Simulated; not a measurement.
# BSiH3 (triplet): one geometry, many settings at a displaced geometry (v1)

Aim: run BSiH3 (triplet) at one geometry under a spread of methods and options, and see what each costs and gives.

Method: the settings change from run to run; program: unnamed code, Gaussian basis.

23 further runs of the same task are left out: 3 for a known fault of the program, 7 that didn't finish, 13 set aside as unsound or not needed.

## (1) The system

The geometry is a PBE0/def2-TZVP stationary point (not a proven minimum) with its atoms shifted at random (size 0.040 Å).

5 atoms, charge 0, spin multiplicity 3.

Atoms are counted from 1 here; the program's logs count them from 0.

Bond lengths: Si1–B2 1.947 Å, Si1–H3 1.501 Å, B2–H4 1.200 Å, B2–H5 1.225 Å. Angles: B2–Si1–H3 120.6°, Si1–B2–H4 117.1°, Si1–B2–H5 124.5°, H4–B2–H5 117.8°.

## (2) HF/def2-SVP

The input, in.yaml:

```yaml
crystal:
  periodic: [false, false, false]
  atoms:
    - {symbol: Si, position_ang: [0.002777, -0.082245, 0.602380]}
    - {symbol: B, position_ang: [0.001943, 0.077489, -1.337625]}
    - {symbol: H, position_ang: [0.049907, 1.141853, 1.470483]}
    - {symbol: H, position_ang: [-0.052869, 1.185622, -1.795787]}
    - {symbol: H, position_ang: [-0.095254, -0.866907, -2.112430]}
basis:
  gaussian: {orbitals: def2-SVP}
magnetization: {spin_polarized: true, initial_magnetization: 2}
hamiltonian: {xc: hf}
accuracy: high
output: {orbitals: {seedname: orbitals}}
```

Run with:

```
> dft run in.yaml --threads 1 --pin off --events-out ev --progress --plain --max-ram 2393MiB
```

Log:

```text
Functional definition: HF
  name "HF"
  cite "Fock, Z. Phys. 61, 126 (1930) doi:10.1007/BF01340294"
  parent pbe
  exchange = exact_x
  correlation = 0
970 factors; integrals over basis functions are off by at most 4.0e-9 eV
mean field evaluation 1: about -8574.3285 eV, gradient 1.0e1 eV
mean field evaluation 2: about -8574.3660 eV, gradient 1.0e1 eV
mean field evaluation 4: about -8575.6927 eV, gradient 1.6e0 eV
mean field evaluation 8: about -8575.8240 eV, gradient 2.1e-1 eV
mean field evaluation 16: about -8575.8264 eV, gradient 2.6e-8 eV
mean field -8575.82643277 eV, -315.1558085004 hartree, gradient 4.3e-8 eV, S^2 2.007156; 0 other end points of the search recorded, 0 dependent functions left out
reference -8575.82643277 eV, -315.1558085004 hartree; 12, 10 occupied and 35, 37 virtual orbitals, 970 factors
Total energy: -8575.82643277 eV, -315.1558085004 hartree
```

Run time: 0.39 s. Hardware: 1 thread of Arm Neoverse V2, shared host.

From the report: ⟨S²⟩ of the determinant 2.007 (pure triplet: 2.00).

## (3) CASSCF(4,3)/STO-3G

Edit in.yaml of step 2 so:

```diff
@@ -9,6 +9,5 @@
 basis:
-  gaussian: {orbitals: def2-SVP}
-magnetization: {spin_polarized: true, initial_magnetization: 2}
-hamiltonian: {xc: hf}
-accuracy: high
-output: {orbitals: {seedname: orbitals}}
+  gaussian: {orbitals: STO-3G}
+magnetization: {spin_polarized: false, initial_magnetization: 2}
+correlation: {active_space: {window: {electrons: 4, orbitals: 3}}}
+output: {forces: true}
```

Same command.

Log (excerpt; [...] marks lines left out):

```text
Functional definition: HF
  name "HF"
  cite "Fock, Z. Phys. 61, 126 (1930) doi:10.1007/BF01340294"
  parent pbe
[...]
196 factors; integrals over basis functions are off by at most 7.0e-5 eV
[...]
mean field -8478.88087240 eV, -311.5931248688 hartree, gradient 2.5e-6 eV, S^2 2.000000; 0 other end points of the search recorded, 0 dependent functions left out
reference -8478.88087240 eV, -311.5931248688 hartree; 12, 10 occupied and 5, 7 virtual orbitals, 196 factors
state -8478.88087240 eV, -311.5931248688 hartree
[...]
Total energy: -8478.88087240 eV, -311.5931248688 hartree
Atom 0 at     0.002777    -0.082245     0.602380 Å, force     0.182488     0.989114    -0.211137 eV/Å
Atom 1 at     0.001943     0.077489    -1.337625 Å, force    -0.733655    -0.008709    -0.240668 eV/Å
Atom 2 at     0.049907     1.141853     1.470483 Å, force    -0.060173    -1.269426    -1.197787 eV/Å
Atom 3 at    -0.052869     1.185622    -1.795787 Å, force     0.258242    -1.234749     0.262264 eV/Å
Atom 4 at    -0.095254    -0.866907    -2.112430 Å, force     0.353098     1.523770     1.387328 eV/Å
Dipole moment:     0.019161    -0.162668     0.223129 e Å
```

It took 0.12 s on 1 thread of Arm Neoverse V2, shared host.

From the report: 9 determinants; active occupations 2.00, 1.00, 1.00. With so small a space the active step adds no correlation: the energy is the mean field's.

## (4) BCCD on ROHF/cc-pVDZ

Edit in.yaml of step 3 so:

```diff
@@ -9,5 +9,5 @@
 basis:
-  gaussian: {orbitals: STO-3G}
+  gaussian: {orbitals: cc-pVDZ}
 magnetization: {spin_polarized: false, initial_magnetization: 2}
-correlation: {active_space: {window: {electrons: 4, orbitals: 3}}}
+correlation: {method: bccd, electrons: valence}
 output: {forces: true}
```

The command is unchanged.

Log (excerpt; [...] marks lines left out):

```text
Functional definition: HF
  name "HF"
  cite "Fock, Z. Phys. 61, 126 (1930) doi:10.1007/BF01340294"
  parent pbe
[...]
444 factors; integrals over basis functions are off by at most 1.4e-3 eV
[...]
mean field -8578.86222061 eV, -315.2673716459 hartree, gradient 2.8e-6 eV, S^2 2.000000; 0 other end points of the search recorded, 0 dependent functions left out
6 core orbitals not correlated: weight in the atoms' cores, before any rotation towards them, 1.000 or more for the frozen orbitals, at most 0.000 for the correlated occupied ones
reference -8578.86222061 eV, -315.2673716459 hartree; 6, 4 occupied and 35, 37 virtual orbitals, 444 factors
second order -4.14513961 eV of doubles, -0.03476130 eV of singles
cycle   1  -4.91597847 eV  change   -7.4e-1 eV  update   6.9e-2
[...]
cycle  14  -5.18574618 eV  change    1.1e-6 eV  update   8.7e-7
[...]
Total energy: -8584.04796679 eV, -315.4579443028 hartree
Atom 0 at     0.002777    -0.082245     0.602380 Å, force     0.113094    -0.051500     0.323560 eV/Å
Atom 1 at     0.001943     0.077489    -1.337625 Å, force    -0.436925    -0.454842    -0.737042 eV/Å
Atom 2 at     0.049907     1.141853     1.470483 Å, force    -0.014589    -0.009208     0.043798 eV/Å
Atom 3 at    -0.052869     1.185622    -1.795787 Å, force     0.153530     0.295454    -0.037746 eV/Å
Atom 4 at    -0.095254    -0.866907    -2.112430 Å, force     0.184890     0.220096     0.407430 eV/Å
Dipole moment:     0.009185    -0.013337     0.153739 e Å
```

Run time: 2.5 s. Hardware: 1 thread of Arm Neoverse V2, shared host.

From the report: correlation -5.1857 eV; largest double amplitude 0.04.

## (5) CCSD on ROHF/6-31++G**

Edit in.yaml of step 4 so:

```diff
@@ -9,5 +9,5 @@
 basis:
-  gaussian: {orbitals: cc-pVDZ}
+  gaussian: {orbitals: "6-31++G**"}
 magnetization: {spin_polarized: false, initial_magnetization: 2}
-correlation: {method: bccd, electrons: valence}
+correlation: {method: ccsd, electrons: outside_noble_gas, diis_vectors: 12}
 output: {forces: true}
```

The command is unchanged.

Log (excerpt; [...] marks lines left out):

```text
Functional definition: HF
  name "HF"
  cite "Fock, Z. Phys. 61, 126 (1930) doi:10.1007/BF01340294"
  parent pbe
[...]
528 factors; integrals over basis functions are off by at most 1.5e-3 eV
[...]
mean field -8578.46801112 eV, -315.2528847142 hartree, gradient 3.1e-6 eV, S^2 2.000000; 0 other end points of the search recorded, 0 dependent functions left out
6 core orbitals not correlated: weight in the atoms' cores, before any rotation towards them, 1.000 or more for the frozen orbitals, at most 0.000 for the correlated occupied ones
reference -8578.46801112 eV, -315.2528847142 hartree; 6, 4 occupied and 48, 50 virtual orbitals, 528 factors
second order -4.04216897 eV of doubles, -0.03219427 eV of singles
cycle   1  -4.70778115 eV  change   -6.3e-1 eV  update   6.6e-2
[...]
cycle  13  -4.98354948 eV  change    1.3e-6 eV  update   1.7e-6
[...]
Total energy: -8583.45156060 eV, -315.4360267795 hartree
Atom 0 at     0.002777    -0.082245     0.602380 Å, force     0.114961     0.159314     0.222804 eV/Å
Atom 1 at     0.001943     0.077489    -1.337625 Å, force    -0.482002    -0.347412    -0.919450 eV/Å
Atom 2 at     0.049907     1.141853     1.470483 Å, force    -0.020712    -0.225263    -0.136861 eV/Å
Atom 3 at    -0.052869     1.185622    -1.795787 Å, force     0.170097    -0.156230     0.134070 eV/Å
Atom 4 at    -0.095254    -0.866907    -2.112430 Å, force     0.217656     0.569591     0.699437 eV/Å
Dipole moment:     0.008222    -0.021869     0.140982 e Å
```

Wall time 3.9 s (1 thread of Arm Neoverse V2, shared host).

From the report: correlation -4.9835 eV; T1 0.027; largest double amplitude 0.04.

## (6) CCSD(T)/6-31G*

Edit in.yaml of step 5 so:

```diff
@@ -9,5 +9,7 @@
 basis:
-  gaussian: {orbitals: "6-31++G**"}
+  gaussian: {orbitals: "6-31G*"}
 magnetization: {spin_polarized: false, initial_magnetization: 2}
-correlation: {method: ccsd, electrons: outside_noble_gas, diis_vectors: 12}
+hamiltonian: {xc: {name: B3LYP}, pseudopotentials: {relativity: none}}
+correlation: {method: ccsd_t, electrons: outside_noble_gas}
+accuracy: high
 output: {forces: true}
```

The command is unchanged.

Log (excerpt; [...] marks lines left out):

```text
Functional definition: B3LYP
  name "B3LYP"
  cite "Stephens, Devlin, Chabalowski & Frisch, J. Phys. Chem. 98, 11623 (1994) doi:10.1021/j100096a001"
  cite "Becke, Phys. Rev. A 38, 3098 (1988) doi:10.1103/PhysRevA.38.3098"
  cite "Lee, Yang & Parr, Phys. Rev. B 37, 785 (1988) doi:10.1103/PhysRevB.37.785"
  cite "Vosko, Wilk & Nusair, Can. J. Phys. 58, 1200 (1980) doi:10.1139/p80-159"
[...]
825 factors; integrals over basis functions are off by at most 3.7e-9 eV
[...]
mean field -8599.66993784 eV, -316.0320411498 hartree, gradient 7.2e-8 eV, S^2 2.000000; 0 other end points of the search recorded, 0 dependent functions left out
[...]
6 core orbitals not correlated: weight in the atoms' cores, before any rotation towards them, 1.000 or more for the frozen orbitals, at most 0.000 for the correlated occupied ones
reference -8577.93607279 eV, -315.2333363412 hartree; 6, 4 occupied and 28, 30 virtual orbitals, 825 factors
second order -3.81325314 eV of doubles, -0.22121003 eV of singles
cycle   1  -4.50300569 eV  change   -4.7e-1 eV  update   5.9e-2
[...]
cycle  24  -4.71597284 eV  change   1.1e-10 eV  update  7.4e-10
perturbative correction -0.15233949 eV, -0.0055983731 hartree
[...]
Total energy: -8582.80438512 eV, -315.4122435193 hartree
Atom 0 at     0.002777    -0.082245     0.602380 Å, force     0.109112    -0.082257     0.084779 eV/Å
Atom 1 at     0.001943     0.077489    -1.337625 Å, force    -0.455830    -0.412123    -0.740919 eV/Å
Atom 2 at     0.049907     1.141853     1.470483 Å, force    -0.013688     0.024665     0.044140 eV/Å
Atom 3 at    -0.052869     1.185622    -1.795787 Å, force     0.161128     0.068322     0.054524 eV/Å
Atom 4 at    -0.095254    -0.866907    -2.112430 Å, force     0.199278     0.401392     0.557476 eV/Å
Dipole moment:     0.008484     0.006602     0.121005 e Å
```

It took 10 s on 1 thread of Arm Neoverse V2, shared host.

From the report: correlation -4.8683 eV; T1 0.020; largest double amplitude 0.04. The orbitals are Kohn-Sham ones, so correlation energy and T1 don't compare with those on Hartree-Fock orbitals.

## (7) CASSCF(2,3)/cc-pVDZ

Edit in.yaml of step 6 so:

```diff
@@ -9,7 +9,5 @@
 basis:
-  gaussian: {orbitals: "6-31G*"}
+  gaussian: {orbitals: cc-pVDZ}
 magnetization: {spin_polarized: false, initial_magnetization: 2}
-hamiltonian: {xc: {name: B3LYP}, pseudopotentials: {relativity: none}}
-correlation: {method: ccsd_t, electrons: outside_noble_gas}
-accuracy: high
-output: {forces: true}
+correlation: {active_space: {window: {electrons: 2, orbitals: 3}}}
+scf: {lower_state_search: off}
```

The command is unchanged.

Log:

```text
Functional definition: HF
  name "HF"
  cite "Fock, Z. Phys. 61, 126 (1930) doi:10.1007/BF01340294"
  parent pbe
  exchange = exact_x
  correlation = 0
these checks for a lower state are left out or cut short: stability, starts, cluster_reference, orbital_swaps, neighbouring_geometries, increment
444 factors; integrals over basis functions are off by at most 1.4e-3 eV
mean field evaluation 1: about -8577.4410 eV, gradient 1.2e1 eV
mean field evaluation 2: about -8577.4768 eV, gradient 1.2e1 eV
mean field evaluation 4: about -8578.7654 eV, gradient 1.9e0 eV
mean field evaluation 8: about -8578.8560 eV, gradient 4.3e-1 eV
mean field evaluation 16: about -8578.8622 eV, gradient 2.8e-6 eV
mean field -8578.86222061 eV, -315.2673716459 hartree, gradient 2.8e-6 eV, S^2 2.000000; 0 other end points of the search recorded, 0 dependent functions left out
reference -8578.86222061 eV, -315.2673716459 hartree; 12, 10 occupied and 35, 37 virtual orbitals, 444 factors
state -8578.86222061 eV, -315.2673716459 hartree
Total energy: -8578.86222061 eV, -315.2673716459 hartree
Checks for a lower state left out: stability, starts, cluster_reference, orbital_swaps, neighbouring_geometries, increment
```

It took 0.21 s on 1 thread of Arm Neoverse V2, shared host.

From the report: 9 determinants; active occupations 1.00, 1.00, 0.00. With so small a space the active step adds no correlation: the energy is the mean field's.

## (8) HF/STO-3G

Edit in.yaml of step 7 so:

```diff
@@ -9,5 +9,6 @@
 basis:
-  gaussian: {orbitals: cc-pVDZ}
+  gaussian: {orbitals: STO-3G}
 magnetization: {spin_polarized: false, initial_magnetization: 2}
-correlation: {active_space: {window: {electrons: 2, orbitals: 3}}}
+hamiltonian: {xc: hf}
 scf: {lower_state_search: off}
+output: {orbitals: {seedname: orbitals}}
```

Same command.

Log:

```text
Functional definition: HF
  name "HF"
  cite "Fock, Z. Phys. 61, 126 (1930) doi:10.1007/BF01340294"
  parent pbe
  exchange = exact_x
  correlation = 0
these checks for a lower state are left out or cut short: stability, starts, cluster_reference, orbital_swaps, neighbouring_geometries, increment
196 factors; integrals over basis functions are off by at most 7.0e-5 eV
mean field evaluation 1: about -8477.7020 eV, gradient 1.1e1 eV
mean field evaluation 2: about -8477.7156 eV, gradient 1.0e1 eV
mean field evaluation 4: about -8478.8031 eV, gradient 1.2e0 eV
mean field evaluation 8: about -8478.8809 eV, gradient 4.1e-2 eV
mean field -8478.88087240 eV, -311.5931248688 hartree, gradient 2.5e-6 eV, S^2 2.000000; 0 other end points of the search recorded, 0 dependent functions left out
reference -8478.88087240 eV, -311.5931248688 hartree; 12, 10 occupied and 5, 7 virtual orbitals, 196 factors
Total energy: -8478.88087240 eV, -311.5931248688 hartree
Checks for a lower state left out: stability, starts, cluster_reference, orbital_swaps, neighbouring_geometries, increment
```

It took 0.06 s on 1 thread of Arm Neoverse V2, shared host.

## (9) CASCI(8,5)/STO-3G

Edit in.yaml of step 8 so:

```diff
@@ -11,4 +11,2 @@
 magnetization: {spin_polarized: false, initial_magnetization: 2}
-hamiltonian: {xc: hf}
-scf: {lower_state_search: off}
-output: {orbitals: {seedname: orbitals}}
+correlation: {active_space: {window: {electrons: 8, orbitals: 5}, fixed_orbitals: true}}
```

Launched as before.

Log:

```text
Functional definition: HF
  name "HF"
  cite "Fock, Z. Phys. 61, 126 (1930) doi:10.1007/BF01340294"
  parent pbe
  exchange = exact_x
  correlation = 0
196 factors; integrals over basis functions are off by at most 7.0e-5 eV
mean field evaluation 1: about -8477.7020 eV, gradient 1.1e1 eV
mean field evaluation 2: about -8477.7156 eV, gradient 1.0e1 eV
mean field evaluation 4: about -8478.8031 eV, gradient 1.2e0 eV
mean field evaluation 8: about -8478.8809 eV, gradient 4.1e-2 eV
mean field -8478.88087240 eV, -311.5931248688 hartree, gradient 2.5e-6 eV, S^2 2.000000; 0 other end points of the search recorded, 0 dependent functions left out
reference -8478.88087240 eV, -311.5931248688 hartree; 12, 10 occupied and 5, 7 virtual orbitals, 196 factors
state -8478.88087375 eV, -311.5931249183 hartree
Total energy: -8478.88087375 eV, -311.5931249183 hartree
```

It took 0.06 s on 1 thread of Arm Neoverse V2, shared host.

From the report: 25 determinants; active occupations 2.00, 2.00, 2.00, 1.00, 1.00. With so small a space the active step adds no correlation: the energy is the mean field's.

## (10) CCSD(T)/cc-pVDZ

Edit in.yaml of step 9 so:

```diff
@@ -9,4 +9,7 @@
 basis:
-  gaussian: {orbitals: STO-3G}
+  gaussian: {orbitals: cc-pVDZ}
 magnetization: {spin_polarized: false, initial_magnetization: 2}
-correlation: {active_space: {window: {electrons: 8, orbitals: 5}, fixed_orbitals: true}}
+hamiltonian: {xc: {name: B3LYP}}
+correlation: {method: ccsd_t, electrons: outside_noble_gas}
+accuracy: high
+output: {forces: true}
```

The command is unchanged.

Log (excerpt; [...] marks lines left out):

```text
Functional definition: B3LYP
  name "B3LYP"
  cite "Stephens, Devlin, Chabalowski & Frisch, J. Phys. Chem. 98, 11623 (1994) doi:10.1021/j100096a001"
  cite "Becke, Phys. Rev. A 38, 3098 (1988) doi:10.1103/PhysRevA.38.3098"
  cite "Lee, Yang & Parr, Phys. Rev. B 37, 785 (1988) doi:10.1103/PhysRevB.37.785"
  cite "Vosko, Wilk & Nusair, Can. J. Phys. 58, 1200 (1980) doi:10.1139/p80-159"
[...]
1036 factors; integrals over basis functions are off by at most 3.5e-9 eV
[...]
mean field -8600.09155164 eV, -316.0475351712 hartree, gradient 3.0e-8 eV, S^2 2.000000; 0 other end points of the search recorded, 0 dependent functions left out
[...]
6 core orbitals not correlated: weight in the atoms' cores, before any rotation towards them, 1.000 or more for the frozen orbitals, at most 0.000 for the correlated occupied ones
reference -8578.49258247 eV, -315.2537876948 hartree; 6, 4 occupied and 35, 37 virtual orbitals, 1036 factors
second order -4.44520838 eV of doubles, -0.21383314 eV of singles
cycle   1  -5.26438966 eV  change   -6.1e-1 eV  update   5.8e-2
[...]
cycle  25  -5.48588312 eV  change  -7.4e-11 eV  update  5.9e-10
perturbative correction -0.16143994 eV, -0.0059328082 hartree
[...]
Total energy: -8584.13990553 eV, -315.4613229893 hartree
Atom 0 at     0.002777    -0.082245     0.602380 Å, force     0.109624    -0.092807     0.338207 eV/Å
Atom 1 at     0.001943     0.077489    -1.337625 Å, force    -0.423767    -0.469519    -0.752272 eV/Å
Atom 2 at     0.049907     1.141853     1.470483 Å, force    -0.013540     0.031811     0.065856 eV/Å
Atom 3 at    -0.052869     1.185622    -1.795787 Å, force     0.148937     0.340412    -0.039560 eV/Å
Atom 4 at    -0.095254    -0.866907    -2.112430 Å, force     0.178746     0.190103     0.387769 eV/Å
Dipole moment:     0.008645    -0.010751     0.159786 e Å
```

Wall time 14 s (1 thread of Arm Neoverse V2, shared host).

From the report: correlation -5.6473 eV; T1 0.021; largest double amplitude 0.04. The orbitals are Kohn-Sham ones, so correlation energy and T1 don't compare with those on Hartree-Fock orbitals.

## (11) All runs side by side

Where basis and cores are those of an earlier UCCSDT(Q)/cc-pVDZ run (-8584.2425 eV), and the state is the same kind, the miss against it is given.

```csv
level,correlated,functions,energy (eV),from UCCSDT(Q) (meV),time
HF/def2-SVP,,47,-8575.8264,,0.39 s
"CASSCF(4,3)/STO-3G",,17,-8478.8809,,0.12 s
BCCD on ROHF/cc-pVDZ,valence,47,-8584.0480,194.5,2.5 s
CCSD on ROHF/6-31++G**,outside noble gas,60,-8583.4516,,3.9 s
CCSD(T)/6-31G* (on B3LYP orbitals),outside noble gas,40,-8582.8044,,10 s
"CASSCF(2,3)/cc-pVDZ",,47,-8578.8622,5380.3,0.21 s
HF/STO-3G,,17,-8478.8809,,0.06 s
"CASCI(8,5)/STO-3G",,17,-8478.8809,,0.06 s
CCSD(T)/cc-pVDZ (on B3LYP orbitals),outside noble gas,47,-8584.1399,102.6,14 s
```

## (12) Outcome

| quantity | value |
| --- | --- |
| runs | 9 |
| quickest | HF/STO-3G, 0.06 s |
| slowest | CCSD(T)/cc-pVDZ (on B3LYP orbitals), 14 s |

What this shows: Total energies in different bases, with other cores or another treatment of relativity can't be set against each other. CCSD(T)/cc-pVDZ (on B3LYP orbitals) took 225 times as long as HF/STO-3G; the jobs differ in more than the method. Among the correlated runs with a miss given, it spans +103 to +195 meV. Hartree-Fock, CASSCF and CASCI lack dynamic correlation by design. Cores frozen from Kohn-Sham orbitals shift the total energy.
